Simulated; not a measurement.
In the unnamed program at the PBEsol level (PAW), Cr in the bcc (W type) structure (Im-3m) relaxes to a = 2.814 Å.

Electronic character: metallic (no gap). The magnetic state found is non-magnetic (starting moments vanished).

An equation-of-state fit gives a bulk modulus of 282 GPa. The relaxed-ion elastic constants in GPa are C11 = 534, C12 = 156, C44 = 105. The elastic constants imply a Debye temperature near 617 K.

Measured, for comparison: a (Å) 2.877 [static lattice; 0 K; as given in H. Levämäki, M. P. J. Punkkinen, K. Kokko et al., Physical Review B (2014), arXiv:1402.3671] against 2.814; B₀ (GPa) 194 [static lattice; 0 K; sources disagree; as given in H. Levämäki, M. P. J. Punkkinen, K. Kokko et al., Physical Review B (2014), arXiv:1402.3671] against 282; C11 (GPa) 394 [0 K or low temperature; 4 K; as given in Baptiste Bienvenu, Chu Chun Fu, Emmanuel Clouet, Acta Materialia (2020), arXiv:2105.09651] against 534. The calculation is for a static lattice.

The PBEsol relaxation kept the symmetry of its start. The workflow began spin-polarised and lost its moments. Textbook magnetic order: a spin-density-wave antiferromagnet. As this level gives no gap, shear constants depend on the k-mesh and smearing (Fermi–Dirac, 0.1 eV here).

Potentials: the later of the program's two PAW sets.
